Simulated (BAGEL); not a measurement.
# HF/def2-SVPD (density fitting with qzvpp-jkfit) run of CHCl2F (dichlorofluoromethane)

What is the vertical singlet–triplet gap of CHCl2F (dichlorofluoromethane) at HF/def2-SVPD (density fitting with qzvpp-jkfit)? 

The calculation is run with BAGEL 1.2.2.

4 further runs of the same task are left out: 4 set aside as unsound or not needed.

**Measured values to compare with.**

NIST CCCBDB quotes, for the gas: dipole moment 1.29 D.

How close the calculation comes is told below.

### 1 The molecule

CHCl2F: 5 atoms, total charge 0, spin state singlet. As SMILES, `FC(Cl)Cl`. The coordinates come from a PBE0-D4/def2-TZVP relaxation.

Bond lengths: F1–C2 1.340 Å, C2–Cl3 1.759 Å, C2–Cl4 1.759 Å, C2–H5 1.088 Å. Angles: F1–C2–Cl3 109.4°, F1–C2–Cl4 109.4°, Cl3–C2–Cl4 111.6°, F1–C2–H5 109.7°, Cl3–C2–H5 108.4°, Cl4–C2–H5 108.4°.

### 2 The energy at HF/def2-SVPD (density fitting with qzvpp-jkfit)

Input file calc.json:

```json
{ "bagel": [

{
  "title": "molecule",
  "basis": "def2-svpd.json",
  "df_basis": "qzvpp-jkfit",
  "angstrom": true,
  "geometry": [
    { "atom": "F", "xyz": [      -0.590600,       0.132500,       1.230400 ] },
    { "atom": "C", "xyz": [       0.006400,       0.099400,       0.030700 ] },
    { "atom": "Cl", "xyz": [       1.459900,      -0.886800,       0.126900 ] },
    { "atom": "Cl", "xyz": [      -1.120400,      -0.525200,      -1.167100 ] },
    { "atom": "H", "xyz": [       0.294600,       1.106400,      -0.262500 ] }
  ]
},

{ "title": "hf" },

{ "title": "print", "file": "orbitals.molden", "orbitals": true }

]}
```

The basis set def2-SVPD is read from a file made from the Basis Set Exchange's data (not shown).

Run with:

```
$ BAGEL_NUM_THREADS=1 BAGEL calc.json > calc.out
```

Standard output:

```text
* using 1 threads per process

  ===============================================================
  ===============================================================

  *** Geometry ***

  { "atom" : "F", "xyz" : [     -1.116072,      0.250389,      2.325119 ] },
  { "atom" : "C", "xyz" : [      0.012094,      0.187839,      0.058015 ] },
  { "atom" : "Cl", "xyz" : [      2.758811,     -1.675809,      0.239806 ] },
  { "atom" : "Cl", "xyz" : [     -2.117249,     -0.992484,     -2.205499 ] },
  { "atom" : "H", "xyz" : [      0.556713,      2.090793,     -0.496053 ] },

  Number of auxiliary basis functions:      426

  Since a DF basis is specified, we compute 2- and 3-index integrals:
    o Being stored without compression. Storage requirement is 0.038 GB

  Number of basis functions:      105
  Number of electrons      :       50

    * METHOD: MOLECULE                             0.16

  *** RHF ***

  === Nuclear Repulsion ===
   211.9542605243

      * DIIS with orbital gradients will be used.

  === RHF iteration (def2-svpd.json) ===
      0      -1056.29588369          0.01655109           0.08
      1      -1056.41258165          0.01224521           0.08
      2      -1056.48493323          0.00140488           0.08
      3      -1056.48708335          0.00033694           0.08
      4      -1056.48720451          0.00011443           0.08
      5      -1056.48722577          0.00004227           0.08
      6      -1056.48722731          0.00001357           0.08
      7      -1056.48722751          0.00000323           0.08
      8      -1056.48722753          0.00000118           0.08
      9      -1056.48722753          0.00000050           0.08
     10      -1056.48722753          0.00000016           0.08
     11      -1056.48722753          0.00000005           0.08
     12      -1056.48722753          0.00000002           0.08
     13      -1056.48722753          0.00000001           0.08
    * SCF iteration converged.

    * Permanent dipole moment:
           (   -0.189622,    -0.474800,     0.245436) a.u.

    * METHOD: HF                                   1.26

    * METHOD: PRINT                                0.02

  ===============================================================
```

Wall time 1.6 s (1 thread of Arm Neoverse V2, shared host).

### 3 The triplet, same level

Input file input.json:

```json
{ "bagel": [

{
  "title": "molecule",
  "basis": "def2-svpd.json",
  "df_basis": "qzvpp-jkfit",
  "angstrom": true,
  "geometry": [
    { "atom": "F", "xyz": [      -0.590600,       0.132500,       1.230400 ] },
    { "atom": "C", "xyz": [       0.006400,       0.099400,       0.030700 ] },
    { "atom": "Cl", "xyz": [       1.459900,      -0.886800,       0.126900 ] },
    { "atom": "Cl", "xyz": [      -1.120400,      -0.525200,      -1.167100 ] },
    { "atom": "H", "xyz": [       0.294600,       1.106400,      -0.262500 ] }
  ]
},

{ "title": "uhf", "nopen": 2 },

{ "title": "print", "file": "orbitals.molden", "orbitals": true }

]}
```

The basis set def2-SVPD is read from a file made from the Basis Set Exchange's data (not shown).

Run with:

```
$ BAGEL_NUM_THREADS=1 BAGEL input.json > input.out
```

Standard output:

```text
* using 1 threads per process

  ===============================================================
  ===============================================================

  *** Geometry ***

  { "atom" : "F", "xyz" : [     -1.116072,      0.250389,      2.325119 ] },
  { "atom" : "C", "xyz" : [      0.012094,      0.187839,      0.058015 ] },
  { "atom" : "Cl", "xyz" : [      2.758811,     -1.675809,      0.239806 ] },
  { "atom" : "Cl", "xyz" : [     -2.117249,     -0.992484,     -2.205499 ] },
  { "atom" : "H", "xyz" : [      0.556713,      2.090793,     -0.496053 ] },

  Number of auxiliary basis functions:      426

  Since a DF basis is specified, we compute 2- and 3-index integrals:
    o Being stored without compression. Storage requirement is 0.038 GB

  Number of basis functions:      105
  Number of electrons      :       50

    * METHOD: MOLECULE                             0.16

  *** Open-shell HF ***

  === Nuclear Repulsion ===
   211.9542605243

      * DIIS with orbital gradients will be used.

  === UHF iteration (def2-svpd.json) ===
      0      -1055.97588925          0.03174015           0.16
      1      -1056.09645740          0.02519298           0.16
      2      -1056.14718474          0.01574013           0.16
      3      -1056.18468042          0.00167918           0.16
      4      -1056.18759163          0.00089689           0.16
      5      -1056.18878279          0.00054640           0.16
      6      -1056.18933858          0.00019804           0.16
      7      -1056.18939625          0.00011286           0.16
      8      -1056.18941913          0.00006454           0.16
      9      -1056.18943014          0.00003582           0.16
     10      -1056.18943371          0.00002742           0.16
     11      -1056.18943577          0.00002588           0.16
     12      -1056.18943672          0.00002880           0.16
     13      -1056.18943567          0.00002279           0.16
     14      -1056.18943568          0.00001905           0.16
     15      -1056.18943641          0.00001386           0.16
     16      -1056.18943706          0.00000774           0.16
     17      -1056.18943725          0.00000593           0.16
     18      -1056.18943741          0.00000359           0.16
     19      -1056.18943747          0.00000245           0.16
     20      -1056.18943751          0.00000164           0.16
     21      -1056.18943751          0.00000136           0.16
     22      -1056.18943752          0.00000151           0.16
     23      -1056.18943751          0.00000124           0.16
     24      -1056.18943751          0.00000095           0.16
     25      -1056.18943751          0.00000054           0.16
     26      -1056.18943752          0.00000039           0.16
     27      -1056.18943752          0.00000030           0.16
     28      -1056.18943752          0.00000026           0.16
     29      -1056.18943752          0.00000027           0.16
     30      -1056.18943752          0.00000025           0.16
     31      -1056.18943752          0.00000019           0.16
     32      -1056.18943752          0.00000017           0.16
     33      -1056.18943752          0.00000017           0.16
     34      -1056.18943752          0.00000017           0.16
     35      -1056.18943752          0.00000016           0.16
     36      -1056.18943752          0.00000016           0.16
     37      -1056.18943752          0.00000015           0.16
     38      -1056.18943752          0.00000015           0.16
     39      -1056.18943752          0.00000015           0.16
     40      -1056.18943752          0.00000015           0.16
     41      -1056.18943752          0.00000013           0.16
     42      -1056.18943752          0.00000012           0.16
     43      -1056.18943752          0.00000011           0.16
     44      -1056.18943752          0.00000010           0.16
     45      -1056.18943752          0.00000010           0.16
     46      -1056.18943752          0.00000011           0.16
     47      -1056.18943752          0.00000008           0.16
     48      -1056.18943752          0.00000007           0.16
     49      -1056.18943752          0.00000007           0.16
     50      -1056.18943752          0.00000007           0.16
     51      -1056.18943752          0.00000007           0.16
     52      -1056.18943752          0.00000007           0.16
     53      -1056.18943752          0.00000006           0.16
     54      -1056.18943752          0.00000006           0.16
     55      -1056.18943752          0.00000006           0.16
     56      -1056.18943752          0.00000005           0.16
     57      -1056.18943752          0.00000004           0.16
     58      -1056.18943752          0.00000003           0.16
     59      -1056.18943752          0.00000002           0.16
     60      -1056.18943752          0.00000001           0.16
    * SCF iteration converged.

    * S^2 (UHF) is 2.0450

    * Permanent dipole moment:
           (   -0.161899,    -0.449684,     0.196956) a.u.

    * METHOD: UHF                                  9.90

    * METHOD: PRINT                                0.02

  ===============================================================
```

It took 11 s on 1 thread of Arm Neoverse V2, shared host.

### 4 Summary of results

At HF/def2-SVPD (density fitting with qzvpp-jkfit):

| quantity | value |
| --- | --- |
| singlet: total energy | -1056.48723 Eh |
| singlet: dipole moment | 1.44 D |
| singlet: HOMO energy | -12.65 eV |
| singlet: LUMO energy | 2.50 eV |
| singlet: HOMO–LUMO gap | 15.14 eV |
| triplet: total energy | -1056.18944 Eh |
| triplet: dipole moment | 1.31 D |
| triplet: ⟨S²⟩ | 2.045 |
| vertical energy of the triplet above the singlet | 8.103 eV |

At this shape the triplet lies 8.10 eV (187 kcal/mol) above the singlet. At HF/def2-SVPD: The measured dipole moment is 1.29 D (NIST CCCBDB); the computed value is 0.15 D (12 %) too high.
